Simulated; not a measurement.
We consider zinc-blende CuCl, described by r²SCAN (PAW).

Run with plane-wave cutoff 560 eV, 12×12×12 k mesh, Fermi–Dirac smearing 0.01 eV, no spin polarisation, scalar-relativistic PAW data made under PBE.

Properties against volume:

| V (Å³/atom) | P (GPa) | direct gap at Γ (eV) |
|---|---|---|
| 18.067 | 4.11 | 1.113 |
| 18.452 | 2.57 | 1.063 |
| 18.836 | 1.20 | 1.015 |
| 19.220 | -0.01 | 0.971 |
| 19.605 | -1.08 | 0.929 |
| 19.989 | -2.02 | 0.890 |
| 20.374 | -2.86 | 0.854 |

A straight line through the gaps at Γ against ln V gives a volume deformation potential dE_g(Γ)/d ln V of -2.2 eV: the gap at Γ widens under compression.

Measured, for comparison: band gap 3.39 eV (2 K, not corrected to a static lattice; as tabulated in arXiv:1206.3780).
